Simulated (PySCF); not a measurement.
All values below come from M06-2X/def2-TZVP // PBE0-D3(BJ)/def2-SVP (PySCF).

```python
import json, numpy as np
from pyscf import gto, dft
from fastk import lowrank_exchange
atoms = """
N      0.000236    -0.001689     0.303957
H     -0.339988     0.872484    -0.096210
H     -0.585243    -0.729767    -0.104925
H      0.924995    -0.141029    -0.102822
"""
def scf(charge, spin, dm0=None):
    mol = gto.M(atom=atoms, basis='def2-tzvp', ecp={}, charge=charge, spin=spin, verbose=4, max_memory=10080)
    mf = dft.KS(mol, xc='m062x').density_fit(auxbasis="def2-universal-jkfit")
    mf.grids.level = 4
    mf.conv_tol = 1e-8
    mf.max_cycle = 60
    mf.kernel(dm0)
    if not mf.converged:
        mf = mf.newton().run(mf.mo_coeff, mf.mo_occ).undo_soscf()
    return mf
mf = scf(0, 0)
lowrank_exchange(mf)  # same exchange matrices as the stock routine, built faster for response steps
e, occ = np.ravel(mf.mo_energy), np.ravel(mf.mo_occ)
ev = 27.211386245988
occupied, empty = np.sort(e[occ > 0]) * ev, np.sort(e[occ == 0]) * ev
print("highest occupied levels (eV):", np.round(occupied[-6:], 3))
print("lowest empty levels (eV):", np.round(empty[:6], 3))
res = dict(converged=bool(mf.converged), energy=mf.e_tot, dispersion=float(mf.get_dispersion()) if mf.do_disp() else 0.0, nlc=bool(mf.do_nlc()), nao=mf.mol.nao, cycles=mf.cycles,
           occupied=occupied[-8:].tolist(), empty=empty[:8].tolist(), dipole=mf.dip_moment().tolist(), s2=float(mf.spin_square()[0]),
           mulliken=mf.mulliken_pop(verbose=3)[1].tolist(), meta_lowdin=mf.mulliken_meta(verbose=3)[1].tolist())
mf.grids = dft.gen_grid.Grids(mf.mol).set(level=2).build()  # coarser grid for the response steps
dm = mf.make_rdm1()
res["vertical"] = []
for charge, spin in [(1, 1)]:
    ion = scf(charge, spin, np.array([dm / 2, dm / 2]) if dm.ndim == 2 else dm.sum(0))
    res["vertical"].append(dict(charge=charge, spin=spin, energy=ion.e_tot, converged=bool(ion.converged), s2=float(ion.spin_square()[0]), homo=float(np.ravel(ion.mo_energy)[np.ravel(ion.mo_occ) > 0].max() * ev)))
json.dump(res, open("result.json", "w"))
```

Output (fastk is a local helper that only speeds up exchange builds; the second block of atomic charges is the meta-Löwdin one):

```
nuclear repulsion = 11.8759690594733
number of shells = 23
number of NR pGTOs = 70
number of NR cGTOs = 49
basis = def2-tzvp
ecp = {}

******** <class 'pyscf.df.df_jk.DFRKS'> ********
method = DFRKS
initial guess = minao
damping factor = 0
level_shift factor = 0
DIIS = <class 'pyscf.scf.diis.CDIIS'>
diis_start_cycle = 1
diis_space = 8
diis_damp = 0
SCF conv_tol = 1e-08
SCF conv_tol_grad = None
SCF max_cycles = 60
direct_scf = False
XC library pyscf.dft.libxc version 7.1.2
    S. Lehtola, C. Steigemann, M. J. T. Oliveira, and M. A. L. Marques,  SoftwareX 7, 1–5 (2018)
XC functionals = m062x
    Y. Zhao and D. G. Truhlar,  Theor. Chem. Acc. 120, 215 (2008)
    Y. Zhao and D. G. Truhlar,  Theor. Chem. Acc. 120, 215 (2008)
radial grids:
    Treutler-Ahlrichs [JCP 102, 346 (1995); DOI:10.1063/1.469408] (M4) radial grids

becke partition: Becke, JCP 88, 2547 (1988); DOI:10.1063/1.454033
grids dens level: 4
symmetrized grids: False
small_rho_cutoff = 0
Initial guess from minao.
tot grids = 75000
******** <class 'pyscf.df.df.DF'> ********
auxbasis = def2-universal-jkfit
init E= -56.4218521754309
  HOMO = -0.338475897016075  LUMO = 0.0298448741009594  gap/eV = 10.02252
cycle= 1 E= -56.5285891910003  delta_E= -0.107  |g|=  0.3  |ddm|= 1.08
  HOMO = -0.275886602019259  LUMO = 0.0641719238144098  gap/eV = 9.25346
cycle= 2 E= -56.531160986616  delta_E= -0.00257  |g|= 0.302  |ddm|= 0.321
  HOMO = -0.343385081481671  LUMO = 0.0569181568315287  gap/eV = 10.89281
cycle= 3 E= -56.5492792930879  delta_E= -0.0181  |g|= 0.0215  |ddm|= 0.15
  HOMO = -0.34169428687931  LUMO = 0.0590130938453548  gap/eV = 10.90380
cycle= 4 E= -56.5493665237817  delta_E= -8.72e-05  |g|= 0.00284  |ddm|= 0.0112
  HOMO = -0.342021626393926  LUMO = 0.0588388240598796  gap/eV = 10.90797
cycle= 5 E= -56.5493690329937  delta_E= -2.51e-06  |g|= 0.000368  |ddm|= 0.00299
  HOMO = -0.34197142256798  LUMO = 0.0588424205445151  gap/eV = 10.90670
cycle= 6 E= -56.5493691038658  delta_E= -7.09e-08  |g|= 5.24e-05  |ddm|= 0.000679
  HOMO = -0.341977975850028  LUMO = 0.0588391899935381  gap/eV = 10.90679
cycle= 7 E= -56.5493691062899  delta_E= -2.42e-09  |g|= 9.45e-06  |ddm|= 0.000155
  HOMO = -0.341976344336288  LUMO = 0.0588393173038497  gap/eV = 10.90675
Extra cycle  E= -56.5493691063459  delta_E= -5.59e-11  |g|= 5.52e-06  |ddm|= 2.62e-05
converged SCF energy = -56.5493691063459
highest occupied levels (eV): [-400.669  -25.966  -14.305  -14.305   -9.306]
lowest empty levels (eV): [ 1.601  3.793  3.793  9.311  9.311 10.875]
Dipole moment(X, Y, Z, Debye): -0.00139,  0.01001, -1.79984
 ** Mulliken atomic charges  **
charge of    0N =     -0.72012
charge of    1H =      0.24004
charge of    2H =      0.24004
charge of    3H =      0.24004
 ** Mulliken atomic charges  **
charge of    0N =     -0.65838
charge of    1H =      0.21946
charge of    2H =      0.21946
charge of    3H =      0.21946
tot grids = 27112

nuclear repulsion = 11.8759690594733
number of shells = 23
number of NR pGTOs = 70
number of NR cGTOs = 49
basis = def2-tzvp
ecp = {}

******** <class 'pyscf.df.df_jk.DFUKS'> ********
method = DFUKS
initial guess = minao
damping factor = 0
level_shift factor = 0
DIIS = <class 'pyscf.scf.diis.CDIIS'>
diis_start_cycle = 1
diis_space = 8
diis_damp = 0
SCF conv_tol = 1e-08
SCF conv_tol_grad = None
SCF max_cycles = 60
direct_scf = False
number electrons alpha = 5  beta = 4
XC library pyscf.dft.libxc version 7.1.2
    S. Lehtola, C. Steigemann, M. J. T. Oliveira, and M. A. L. Marques,  SoftwareX 7, 1–5 (2018)
XC functionals = m062x
    Y. Zhao and D. G. Truhlar,  Theor. Chem. Acc. 120, 215 (2008)
    Y. Zhao and D. G. Truhlar,  Theor. Chem. Acc. 120, 215 (2008)
radial grids:
    Treutler-Ahlrichs [JCP 102, 346 (1995); DOI:10.1063/1.469408] (M4) radial grids

becke partition: Becke, JCP 88, 2547 (1988); DOI:10.1063/1.454033
grids dens level: 4
symmetrized grids: False
small_rho_cutoff = 0
tot grids = 75000
******** <class 'pyscf.df.df.DF'> ********
auxbasis = def2-universal-jkfit
init E= -56.5493691063458
  alpha nocc = 5  HOMO = -0.341978677597019  LUMO = 0.0588388222784211
  beta  nocc = 4  HOMO = -0.525705869082856  LUMO = -0.341978677597023

WARN: HOMO -0.341978677597019 >= LUMO -0.341978677597023

cycle= 1 E= -56.0643254237229  delta_E= 0.485  |g|= 0.39  |ddm|= 0.484
  alpha nocc = 5  HOMO = -0.975497843276578  LUMO = -0.237414411399644
  beta  nocc = 4  HOMO = -1.03928748512602  LUMO = -0.616298897581256
  HOMO = -0.975497843277  LUMO = -0.616298897581  gap/eV = 9.77430
cycle= 2 E= -56.0992809940016  delta_E= -0.035  |g|= 0.355  |ddm|= 0.379
  alpha nocc = 5  HOMO = -0.843557279214512  LUMO = -0.207867782023346
  beta  nocc = 4  HOMO = -0.928737492442805  LUMO = -0.479296387966347
  HOMO = -0.843557279215  LUMO = -0.479296387966  gap/eV = 9.91204
cycle= 3 E= -56.1448295368746  delta_E= -0.0455  |g|= 0.0244  |ddm|= 0.145
  alpha nocc = 5  HOMO = -0.833584068547676  LUMO = -0.199828037167656
  beta  nocc = 4  HOMO = -0.912795393716416  LUMO = -0.456859888978265
  HOMO = -0.833584068548  LUMO = -0.456859888978  gap/eV = 10.25119
cycle= 4 E= -56.145244977035  delta_E= -0.000415  |g|= 0.00577  |ddm|= 0.0238
  alpha nocc = 5  HOMO = -0.836037090003007  LUMO = -0.199133685601009
  beta  nocc = 4  HOMO = -0.912438104848636  LUMO = -0.455953899276562
  HOMO = -0.836037090003  LUMO = -0.455953899277  gap/eV = 10.34259
cycle= 5 E= -56.1452872507143  delta_E= -4.23e-05  |g|= 0.00142  |ddm|= 0.00682
  alpha nocc = 5  HOMO = -0.836514506291383  LUMO = -0.199078241406085
  beta  nocc = 4  HOMO = -0.912333999714868  LUMO = -0.4560299570722
  HOMO = -0.836514506291  LUMO = -0.456029957072  gap/eV = 10.35351
cycle= 6 E= -56.1452901177579  delta_E= -2.87e-06  |g|= 0.000246  |ddm|= 0.00191
  alpha nocc = 5  HOMO = -0.836498560508065  LUMO = -0.199087771590445
  beta  nocc = 4  HOMO = -0.912331559876674  LUMO = -0.456024086068997
  HOMO = -0.836498560508  LUMO = -0.456024086069  gap/eV = 10.35324
cycle= 7 E= -56.1452901973024  delta_E= -7.95e-08  |g|= 5.54e-05  |ddm|= 0.000314
  alpha nocc = 5  HOMO = -0.836491749482658  LUMO = -0.199077910995957
  beta  nocc = 4  HOMO = -0.912315039010187  LUMO = -0.456020164737804
  HOMO = -0.836491749483  LUMO = -0.456020164738  gap/eV = 10.35316
cycle= 8 E= -56.1452902009907  delta_E= -3.69e-09  |g|= 1.5e-05  |ddm|= 7.08e-05
  alpha nocc = 5  HOMO = -0.836491767206855  LUMO = -0.199078594409229
  beta  nocc = 4  HOMO = -0.912317780742466  LUMO = -0.456018681124508
  HOMO = -0.836491767207  LUMO = -0.456018681125  gap/eV = 10.35320
Extra cycle  E= -56.1452902011583  delta_E= -1.68e-10  |g|= 4.93e-06  |ddm|= 1.05e-05
converged SCF energy = -56.1452902011583  <S^2> = 0.75338433  2S+1 = 2.0033815
```

Cost: roughly 15 core-seconds.
